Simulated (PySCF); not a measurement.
# Boron monofluoride (BF): electronic excitations at several levels of theory

How much do the electronic excitations of Boron monofluoride (BF) (`[B]F`) depend on the level of theory, and what does each level cost?

Computed with PySCF 2.14.0, with density-fitted response routines of our own, on a single molecule in the gas phase. Atoms are numbered from 0 throughout.

**What was measured.**

NIST CCCBDB Release 22 (SRD 101), experimental dipoles reports, for the gas: dipole moment 0.5 D.

Huber, Herzberg, Constants of Diatomic Molecules, NIST Chemistry WebBook reports, for the gas: excitation to a 3Pir 3.6134 eV; excitation to A 1Pi 6.3427 eV; excitation to b 3Sigma+ 7.5674 eV; excitation to B 1Sigma+ (3ssigma) 8.1029 eV; excitation to c 3Sigma+ 8.3125 eV; excitation to C 1Sigma+ (3psigma) 8.5587 eV; excitation to d 3Pi 8.767 eV; excitation to D 1Pi (3ppi) 8.9448 eV.

How close the calculation comes is told below.

## Step 1: The starting structure

2 atoms, charge 0, multiplicity 1; geometry from: GFN2-xTB. The atoms were then displaced at random by about 0.03 Å, so the start is not that level's minimum.

Bonds of the start (Å): B0–F1 1.32.

## Step 2: Optimising the geometry at PBE0-D3(BJ)/def2-SVP

The job: settings as JSON, then the geometry in Å.

```
{"job": {"xc": "PBE0", "basis": "def2-SVP", "d3": "d3bj", "grid": 1, "shake": 0.03, "kind": "geom"}, "charge": 0, "multiplicity": 1}
B      0.685980    -0.081690     0.005940
F     -0.636260    -0.006020    -0.028170
```

On the command line:

```bash
$ OMP_NUM_THREADS=1 python probes_run.py task.json out
```

This one command runs all jobs of the session in turn.

The program printed:

```text
step   0  E = -124.42413245  max force = 0.050916
step   1  E = -124.42705792  max force = 0.016687
step   2  E = -124.42732138  max force = 0.004381
step   3  E = -124.42734257  max force = 0.000211
step   4  E = -124.42734695  max force = 0.000266
optimisation converged
```

It took 0.99 s on 1 thread of Intel Xeon Platinum 8375C at 2.90GHz, shared host; peak memory 0.22 GiB.

Relaxation path:

```csv
step,energy from step 0 (eV),largest force component (eV/Å)
0,0.0000,2.6182
1,-0.0796,0.8581
2,-0.0868,0.2253
3,-0.0874,0.0109
4,-0.0875,0.0137
```

The bond:

```csv
bond,before (Å),after (Å),change (Å)
B0–F1,1.325,1.263,-0.062
```

The final coordinates are the input of the step that follows.

```csv
at the end point,value
point group (found at 0.08 Å tolerance),Cinfv
"rotational constants (GHz, main isotopes)","45.440, 45.440"
dipole moment (D),1.20
```

## Step 3: Excited states and response: PBE0/def2-SVP

The job: settings as JSON, then the geometry in Å.

```
{"job": {"kind": "uv", "xc": "PBE0", "basis": "def2-SVP"}, "charge": 0, "multiplicity": 1}
B      0.654343    -0.087947     0.015738
F     -0.604623     0.000237    -0.037968
```

Method: TDDFT PBE0/def2-SVP, vertical, gas phase, core orbitals frozen in the response.

The program printed:

```text
coarse grid: 2176 points
cycle   1  E = -124.3829250521  dE =  1.074e-01  |g| = 3.827e-01  |ddm| = 1.447e+00
cycle   2  E = -124.3365226917  dE =  4.640e-02  |g| = 6.560e-01  |ddm| = 5.664e-01
cycle   3  E = -124.4082263834  dE = -7.170e-02  |g| = 1.321e-02  |ddm| = 3.489e-01
cycle   4  E = -124.4082626367  dE = -3.625e-05  |g| = 2.244e-03  |ddm| = 1.193e-02
cycle   5  E = -124.4082634305  dE = -7.938e-07  |g| = 1.443e-04  |ddm| = 1.833e-03
final grid: 22816 points
cycle   6  E = -124.4270621444  dE = -2.526e-05  |g| = 1.870e-03  |ddm| = 1.120e-02
cycle   7  E = -124.4270615997  dE =  5.447e-07  |g| = 2.823e-03  |ddm| = 3.361e-03
cycle   8  E = -124.4270629541  dE = -1.354e-06  |g| = 1.336e-04  |ddm| = 1.569e-03
cycle   9  E = -124.4270629581  dE = -4.049e-09  |g| = 2.191e-05  |ddm| = 1.895e-04
cycle  10  E = -124.4270629583  dE = -1.296e-10  |g| = 5.776e-06  |ddm| = 4.121e-05
converged SCF energy = -124.4270629583

Static polarisability (au): isotropic 17.350, principal 15.602 18.224 18.224

Singlet excitations
state   eV       nm        f      main configurations
  1   6.2473    198.5   0.22772   H->L 0.75, H->L+1 0.25
  2   6.2473    198.5   0.22772   H->L+1 0.75, H->L 0.25
  3  10.0433    123.4   0.27878   H->L+2 0.97
  4  11.5220    107.6   0.00000   H-1->L 0.49, H-2->L+1 0.49
  5  11.7163    105.8   0.00000   H-2->L 0.45, H-1->L+1 0.45
  6  11.7163    105.8   0.00000   H-2->L+1 0.45, H-1->L 0.45
  7  13.9056     89.2   0.21250   H->L+4 0.58, H->L+5 0.36
  8  13.9056     89.2   0.21250   H->L+5 0.58, H->L+4 0.36
  9  13.9681     88.8   0.49852   H->L+3 0.78, H-2->L 0.10, H-1->L+1 0.10
 10  14.4675     85.7   0.02027   H-3->L 0.93

Triplet excitations (Tamm-Dancoff, eV): 3.1952 3.1952 8.5819 10.6671
```

It took 0.4 s on 1 thread of Intel Xeon Platinum 8375C at 2.90GHz, shared host; peak memory 0.22 GiB.

The orbitals next to the gap, with their largest atomic shares:

```csv
orbital,eV,atoms
HOMO−3,-17.41,"F1 88 %, B0 12 %"
HOMO−2,-14.93,"F1 87 %, B0 13 %"
HOMO−1,-14.93,"F1 87 %, B0 13 %"
HOMO,-7.88,B0 96 %
LUMO,-0.93,"B0 90 %, F1 10 %"
LUMO+1,-0.93,"B0 90 %, F1 10 %"
LUMO+2,3.19,"B0 92 %, F1 8 %"
```

With each of the 10 states as a Gaussian band of 0.4 eV half-width at 1/e, the curve within the window shown has maxima at 198 nm (ε 18,000), 123 nm (ε 11,000) L/(mol cm). Beyond the last state computed it falls off for lack of states. The curve at chosen wavelengths:

```csv
nm,ε (L/mol/cm)
100,0
105,0
110,1
114,148
119,4675
124,11148
129,3514
133,437
138,10
143,0
148,0
152,0
157,0
162,0
167,3
171,34
176,347
181,1905
186,6171
190,11369
195,17077
200,18176
205,14387
209,9917
214,5095
219,2157
```

Further results of this job:

```csv
property,computed,measured
dipole moment (D),1.20,0.50
polarisability (Å³),2.57,–
HOMO–LUMO gap (eV),6.95,–
−ε(HOMO) (eV),7.88,–
```

Measured: gas; NIST CCCBDB Release 22 (SRD 101), experimental dipoles.

Measured excitation energies, for comparison:

```csv
state,eV,kind
a 3Pir,3.61,"Te (adiabatic, minimum to minimum, no zero-point energy)"
A 1Pi,6.34,"Te (adiabatic, minimum to minimum, no zero-point energy)"
b 3Sigma+,7.57,"Te (adiabatic, minimum to minimum, no zero-point energy)"
B 1Sigma+ (3ssigma),8.10,"Te (adiabatic, minimum to minimum, no zero-point energy)"
c 3Sigma+,8.31,"Te (adiabatic, minimum to minimum, no zero-point energy)"
C 1Sigma+ (3psigma),8.56,"Te (adiabatic, minimum to minimum, no zero-point energy)"
d 3Pi,8.77,"Te (adiabatic, minimum to minimum, no zero-point energy)"
D 1Pi (3ppi),8.94,"Te (adiabatic, minimum to minimum, no zero-point energy)"
```

Sources: gas; Huber, Herzberg, Constants of Diatomic Molecules, NIST Chemistry WebBook.

## Step 4: Excited states and response: PBE0/def2-TZVP

The job: settings as JSON, then the geometry in Å.

```
{"job": {"kind": "uv", "xc": "PBE0", "basis": "def2-TZVP"}, "charge": 0, "multiplicity": 1}
B      0.654343    -0.087947     0.015738
F     -0.604623     0.000237    -0.037968
```

Method: TDDFT PBE0/def2-TZVP, vertical, gas phase, core orbitals frozen in the response.

The program printed:

```text
coarse grid: 2176 points
cycle   1  E = -124.5528960997  dE =  1.180e-01  |g| = 3.856e-01  |ddm| = 1.037e+00
cycle   2  E = -124.5079693408  dE =  4.493e-02  |g| = 6.737e-01  |ddm| = 4.005e-01
cycle   3  E = -124.5761272870  dE = -6.816e-02  |g| = 1.238e-02  |ddm| = 2.345e-01
cycle   4  E = -124.5761595643  dE = -3.228e-05  |g| = 3.133e-03  |ddm| = 1.586e-02
cycle   5  E = -124.5761610153  dE = -1.451e-06  |g| = 2.398e-04  |ddm| = 2.847e-03
final grid: 22816 points
cycle   6  E = -124.5802248046  dE = -6.148e-05  |g| = 2.011e-03  |ddm| = 1.995e-02
cycle   7  E = -124.5802250578  dE = -2.532e-07  |g| = 1.667e-03  |ddm| = 2.378e-03
cycle   8  E = -124.5802254328  dE = -3.750e-07  |g| = 8.685e-04  |ddm| = 1.013e-03
cycle   9  E = -124.5802255356  dE = -1.028e-07  |g| = 3.285e-05  |ddm| = 2.804e-04
cycle  10  E = -124.5802255359  dE = -2.923e-10  |g| = 1.160e-05  |ddm| = 5.518e-05
converged SCF energy = -124.5802255359

Static polarisability (au): isotropic 19.421, principal 17.762 20.250 20.250

Singlet excitations
state   eV       nm        f      main configurations
  1   6.2236    199.2   0.23869   H->L+1 0.99
  2   6.2236    199.2   0.23870   H->L 0.99
  3   8.6283    143.7   0.19415   H->L+2 0.96
  4  10.2191    121.3   0.17857   H->L+3 0.96
  5  10.5356    117.7   0.06691   H->L+5 0.85, H->L+4 0.15
  6  10.5356    117.7   0.06691   H->L+4 0.85, H->L+5 0.15
  7  11.5044    107.8   0.00000   H-1->L 0.49, H-2->L+1 0.49
  8  11.6704    106.2   0.00000   H-2->L 0.49, H-1->L+1 0.49
  9  11.6704    106.2   0.00000   H-2->L+1 0.49, H-1->L 0.49
 10  13.7112     90.4   0.13105   H-1->L+1 0.43, H-2->L 0.43, H->L+6 0.10

Triplet excitations (Tamm-Dancoff, eV): 3.2520 3.2521 7.6273 8.9923
```

Wall time 0.74 s (1 thread of Intel Xeon Platinum 8375C at 2.90GHz, shared host); peak memory 0.25 GiB.

This run: HOMO -8.02 eV, LUMO -1.03 eV; lowest singlet 6.22 eV.

## Step 5: TDDFT and polarisability: PBE0/aug-cc-pVDZ

The job: settings as JSON, then the geometry in Å.

```
{"job": {"kind": "uv", "xc": "PBE0", "basis": "aug-cc-pVDZ"}, "charge": 0, "multiplicity": 1}
B      0.654343    -0.087947     0.015738
F     -0.604623     0.000237    -0.037968
```

Level: TDDFT PBE0/aug-cc-pVDZ, vertical, gas phase, core orbitals frozen in the response.

The program printed:

```text
coarse grid: 2176 points
cycle   1  E = -124.5115510291  dE =  1.255e-01  |g| = 3.347e-01  |ddm| = 2.456e+00
cycle   2  E = -124.4764272027  dE =  3.512e-02  |g| = 5.765e-01  |ddm| = 9.819e-01
cycle   3  E = -124.5311890601  dE = -5.476e-02  |g| = 1.409e-02  |ddm| = 5.824e-01
cycle   4  E = -124.5312255317  dE = -3.647e-05  |g| = 2.807e-03  |ddm| = 2.710e-02
cycle   5  E = -124.5312267840  dE = -1.252e-06  |g| = 2.292e-04  |ddm| = 4.995e-03
final grid: 22816 points
cycle   6  E = -124.5358528582  dE = -3.148e-05  |g| = 2.354e-03  |ddm| = 3.093e-02
cycle   7  E = -124.5358517969  dE =  1.061e-06  |g| = 3.698e-03  |ddm| = 7.521e-03
cycle   8  E = -124.5358541075  dE = -2.311e-06  |g| = 1.621e-04  |ddm| = 3.939e-03
cycle   9  E = -124.5358541144  dE = -6.945e-09  |g| = 2.338e-05  |ddm| = 5.531e-04
cycle  10  E = -124.5358541146  dE = -2.005e-10  |g| = 9.004e-06  |ddm| = 9.897e-05
converged SCF energy = -124.5358541146

Static polarisability (au): isotropic 19.948, principal 18.614 20.615 20.615

Singlet excitations
state   eV       nm        f      main configurations
  1   6.1759    200.8   0.23459   H->L 0.99
  2   6.1759    200.8   0.23459   H->L+1 0.99
  3   7.6115    162.9   0.11103   H->L+2 0.95
  4   8.2060    151.1   0.05459   H->L+3 0.95
  5   8.3199    149.0   0.00417   H->L+5 0.69, H->L+4 0.30
  6   8.3199    149.0   0.00417   H->L+4 0.69, H->L+5 0.30
  7  11.1413    111.3   0.09276   H->L+6 0.96
  8  11.5233    107.6   0.00000   H-1->L 0.48, H-2->L+1 0.48
  9  11.5738    107.1   0.00000   H->L+8 0.74, H->L+9 0.26
 10  11.5738    107.1   0.00000   H->L+9 0.74, H->L+8 0.26

Triplet excitations (Tamm-Dancoff, eV): 3.2315 3.2316 7.0327 7.6709
```

Wall time 0.57 s (1 thread of Intel Xeon Platinum 8375C at 2.90GHz, shared host); peak memory 0.25 GiB.

In short: HOMO -8.06 eV, LUMO -1.13 eV; lowest singlet 6.18 eV.

## Step 6: Excited states and response: PBE0/aug-cc-pVTZ

The job: settings as JSON, then the geometry in Å.

```
{"job": {"kind": "uv", "xc": "PBE0", "basis": "aug-cc-pVTZ"}, "charge": 0, "multiplicity": 1}
B      0.654343    -0.087947     0.015738
F     -0.604623     0.000237    -0.037968
```

With the program's defaults for keys left out, this is: TDDFT PBE0/aug-cc-pVTZ, vertical, gas phase, core orbitals frozen in the response.

The program printed:

```text
coarse grid: 2176 points
cycle   1  E = -124.5487813966  dE =  1.188e-01  |g| = 3.836e-01  |ddm| = 2.450e+00
cycle   2  E = -124.5048605501  dE =  4.392e-02  |g| = 6.712e-01  |ddm| = 9.970e-01
cycle   3  E = -124.5715760617  dE = -6.672e-02  |g| = 1.243e-02  |ddm| = 5.998e-01
cycle   4  E = -124.5716080678  dE = -3.201e-05  |g| = 3.325e-03  |ddm| = 1.904e-02
cycle   5  E = -124.5716096468  dE = -1.579e-06  |g| = 2.799e-04  |ddm| = 2.928e-03
final grid: 22816 points
cycle   6  E = -124.5754459350  dE = -6.660e-05  |g| = 2.728e-03  |ddm| = 4.695e-02
cycle   7  E = -124.5754450402  dE =  8.948e-07  |g| = 3.881e-03  |ddm| = 7.572e-03
cycle   8  E = -124.5754473011  dE = -2.261e-06  |g| = 3.607e-04  |ddm| = 3.898e-03
cycle   9  E = -124.5754473178  dE = -1.668e-08  |g| = 3.266e-05  |ddm| = 5.010e-04
cycle  10  E = -124.5754473181  dE = -3.252e-10  |g| = 1.108e-05  |ddm| = 9.731e-05
converged SCF energy = -124.5754473181

Static polarisability (au): isotropic 20.301, principal 18.636 21.134 21.134

Singlet excitations
state   eV       nm        f      main configurations
  1   6.1623    201.2   0.23834   H->L 0.53, H->L+1 0.47
  2   6.1623    201.2   0.23834   H->L+1 0.53, H->L 0.47
  3   7.5774    163.6   0.09593   H->L+2 0.96
  4   8.0980    153.1   0.04445   H->L+3 0.96
  5   8.1975    151.2   0.00191   H->L+5 0.99
  6   8.1975    151.2   0.00191   H->L+4 0.99
  7  10.1106    122.6   0.04701   H->L+6 0.99
  8  10.1681    121.9   0.00000   H->L+7 0.99
  9  10.1681    121.9   0.00000   H->L+8 0.99
 10  10.6645    116.3   0.00770   H->L+10 0.95

Triplet excitations (Tamm-Dancoff, eV): 3.2453 3.2454 6.9922 7.6179
```

It took 1 s on 1 thread of Intel Xeon Platinum 8375C at 2.90GHz, shared host; peak memory 0.28 GiB.

Key values: HOMO -8.04 eV, LUMO -1.11 eV; lowest singlet 6.16 eV.

## Step 7: Ultraviolet spectrum: PBE0/def2-TZVPD

The job: settings as JSON, then the geometry in Å.

```
{"job": {"kind": "uv", "xc": "PBE0", "basis": "def2-TZVPD"}, "charge": 0, "multiplicity": 1}
B      0.654343    -0.087947     0.015738
F     -0.604623     0.000237    -0.037968
```

Level: TDDFT PBE0/def2-TZVPD, vertical, gas phase, core orbitals frozen in the response.

The program printed:

```text
coarse grid: 2176 points
cycle   1  E = -124.5528799092  dE =  1.198e-01  |g| = 3.896e-01  |ddm| = 9.910e-01
cycle   2  E = -124.5066698681  dE =  4.621e-02  |g| = 6.818e-01  |ddm| = 4.170e-01
cycle   3  E = -124.5764869691  dE = -6.982e-02  |g| = 1.326e-02  |ddm| = 2.584e-01
cycle   4  E = -124.5765234401  dE = -3.647e-05  |g| = 3.210e-03  |ddm| = 1.648e-02
cycle   5  E = -124.5765249618  dE = -1.522e-06  |g| = 2.586e-04  |ddm| = 3.540e-03
final grid: 22816 points
cycle   6  E = -124.5805877535  dE = -6.185e-05  |g| = 2.020e-03  |ddm| = 2.222e-02
cycle   7  E = -124.5805879939  dE = -2.404e-07  |g| = 1.712e-03  |ddm| = 2.251e-03
cycle   8  E = -124.5805883959  dE = -4.020e-07  |g| = 8.623e-04  |ddm| = 1.093e-03
cycle   9  E = -124.5805884969  dE = -1.010e-07  |g| = 3.404e-05  |ddm| = 2.853e-04
cycle  10  E = -124.5805884972  dE = -3.191e-10  |g| = 1.198e-05  |ddm| = 5.250e-05
converged SCF energy = -124.5805884972

Static polarisability (au): isotropic 20.283, principal 18.594 21.127 21.127

Singlet excitations
state   eV       nm        f      main configurations
  1   6.2082    199.7   0.23832   H->L+1 0.99
  2   6.2082    199.7   0.23832   H->L 0.99
  3   7.7788    159.4   0.02389   H->L+2 0.99
  4   8.4712    146.4   0.21492   H->L+3 0.99
  5   9.6415    128.6   0.03027   H->L+5 0.72, H->L+4 0.27
  6   9.6415    128.6   0.03027   H->L+4 0.72, H->L+5 0.27
  7  10.0737    123.1   0.06363   H->L+6 0.98
  8  10.1207    122.5   0.00000   H->L+7 1.00
  9  10.1207    122.5   0.00000   H->L+8 1.00
 10  10.7460    115.4   0.03385   H->L+10 0.98

Triplet excitations (Tamm-Dancoff, eV): 3.2374 3.2374 7.0301 7.9758
```

Run time: 0.89 s. Hardware: 1 thread of Intel Xeon Platinum 8375C at 2.90GHz, shared host; peak memory 0.28 GiB.

This run: HOMO -8.03 eV, LUMO -1.06 eV; lowest singlet 6.21 eV.

## Step 8: Ultraviolet spectrum: PBE0/6-31+G*

The job: settings as JSON, then the geometry in Å.

```
{"job": {"kind": "uv", "xc": "PBE0", "basis": "6-31+G*"}, "charge": 0, "multiplicity": 1}
B      0.654343    -0.087947     0.015738
F     -0.604623     0.000237    -0.037968
```

Level: TDDFT PBE0/6-31+G*, vertical, gas phase, core orbitals frozen in the response.

The program printed:

```text
coarse grid: 2176 points
cycle   1  E = -124.5090958441  dE =  1.189e-01  |g| = 3.277e-01  |ddm| = 1.195e+00
cycle   2  E = -124.4767966061  dE =  3.230e-02  |g| = 5.563e-01  |ddm| = 4.518e-01
cycle   3  E = -124.5275500724  dE = -5.075e-02  |g| = 1.453e-02  |ddm| = 2.641e-01
cycle   4  E = -124.5275910256  dE = -4.095e-05  |g| = 2.261e-03  |ddm| = 1.284e-02
cycle   5  E = -124.5275920857  dE = -1.060e-06  |g| = 2.399e-04  |ddm| = 2.586e-03
final grid: 22816 points
cycle   6  E = -124.5299726667  dE = -1.543e-05  |g| = 2.988e-03  |ddm| = 1.265e-02
cycle   7  E = -124.5299704401  dE =  2.227e-06  |g| = 5.022e-03  |ddm| = 4.618e-03
cycle   8  E = -124.5299746557  dE = -4.216e-06  |g| = 2.120e-04  |ddm| = 2.341e-03
cycle   9  E = -124.5299746695  dE = -1.385e-08  |g| = 3.108e-05  |ddm| = 2.997e-04
cycle  10  E = -124.5299746698  dE = -2.688e-10  |g| = 7.769e-06  |ddm| = 4.012e-05
converged SCF energy = -124.5299746698

Static polarisability (au): isotropic 19.677, principal 18.817 20.108 20.108

Singlet excitations
state   eV       nm        f      main configurations
  1   6.1973    200.1   0.25750   H->L 0.99
  2   6.1973    200.1   0.25750   H->L+1 0.99
  3   7.6649    161.8   0.14391   H->L+2 0.94
  4   8.4641    146.5   0.08695   H->L+3 0.93
  5   8.6485    143.4   0.01305   H->L+5 0.92
  6   8.6485    143.4   0.01305   H->L+4 0.92
  7  11.5527    107.3   0.00000   H-1->L 0.48, H-2->L+1 0.48
  8  11.7278    105.7   0.00000   H-1->L+1 0.41, H-2->L 0.41, H-2->L+1 0.08
  9  11.7278    105.7   0.00000   H-2->L+1 0.41, H-1->L 0.41, H-1->L+1 0.08
 10  12.8365     96.6   0.01518   H->L+6 0.71, H-2->L 0.14, H-1->L+1 0.14

Triplet excitations (Tamm-Dancoff, eV): 3.2516 3.2516 6.9957 7.7403
```

It took 0.49 s on 1 thread of Intel Xeon Platinum 8375C at 2.90GHz, shared host; peak memory 0.28 GiB.

Key values: HOMO -8.01 eV, LUMO -1.08 eV; lowest singlet 6.20 eV.

## Step 9: Side by side: electronic excitations

Excitations and ground-state properties, with basis size and wall time:

```csv
run,lowest singlet (eV),brightest (eV),f,gap (eV),α (Å³),μ (D),functions,time
PBE0/def2-SVP,6.25,13.97,0.499,6.95,2.57,1.20,28,0.4 s
PBE0/def2-TZVP,6.22,6.22,0.239,6.99,2.88,1.01,62,0.74 s
PBE0/aug-cc-pVDZ,6.18,6.18,0.235,6.92,2.96,1.01,46,0.57 s
PBE0/aug-cc-pVTZ,6.16,6.16,0.238,6.93,3.01,1.00,92,1 s
PBE0/def2-TZVPD,6.21,6.21,0.238,6.97,3.01,1.00,77,0.89 s
PBE0/6-31+G*,6.20,6.20,0.258,6.93,2.92,0.96,36,0.49 s
```

Measured dipole: 0.50 D (gas; NIST CCCBDB Release 22 (SRD 101), experimental dipoles).

## Step 10: Summary of results

| quantity | value |
| --- | --- |
| point group | Cinfv |
| rotational constants (main isotopes) | 45.44, 45.44 GHz |
| lowest singlet (PBE0/def2-SVP) | 6.25 eV (198 nm), f = 0.228 |
| brightest single state of those computed | state 9, 13.97 eV, f = 0.499 |
| lowest triplet | 3.20 eV |
| range of the lowest singlet | 6.16 to 6.25 eV |

What this shows: Single values in the summary come from the first run of each kind that ended normally (PBE0/def2-SVP), which need not be the best level. The start was shaken at random, so part of the energy gained undoes that. The optimisation took 4 steps and gained 0.087 eV; among the close pairs (by a distance rule), B0–F1 changed most, from 1.325 to 1.263 Å. The lowest computed singlet (6.25 eV, vertical) stands against 6.34 eV for the lowest singlet in the measured list, an adiabatic value that should lie below a vertical one; the two are paired by order alone, not by symmetry. The lowest computed triplet (3.20 eV, vertical) stands against 3.61 eV for the lowest triplet in the measured list, an adiabatic value that should lie below a vertical one; the two are paired by order alone, not by symmetry. The first singlet state (HOMO→LUMO 0.75, HOMO→LUMO+1 0.25) lies at 6.25 eV and is bright; of the 10 states computed, the strongest absorption comes from state 9 at 13.97 eV. The lowest triplet lies 3.05 eV below the lowest singlet (triplets in Tamm-Dancoff, singlets in full TDDFT). States above −ε(HOMO) lie where TDDFT describes them poorly and they hang on the basis; the brightest is among them. The basis of PBE0/def2-SVP has no diffuse functions, so Rydberg states are missing and the high states are unreliable. The dipole moment, 1.20 D, compares with 0.50 D measured. The lowest singlet runs from 6.16 eV (PBE0/aug-cc-pVTZ) to 6.25 eV (PBE0/def2-SVP), while the orbital gap spans 6.92 to 6.99 eV. The lowest state need not be the same one in every run. The runs solved for a few states only, so the brightest column depends on that window. One molecule ranks no method: errors cancel, and vibration and temperature are missing from all runs.
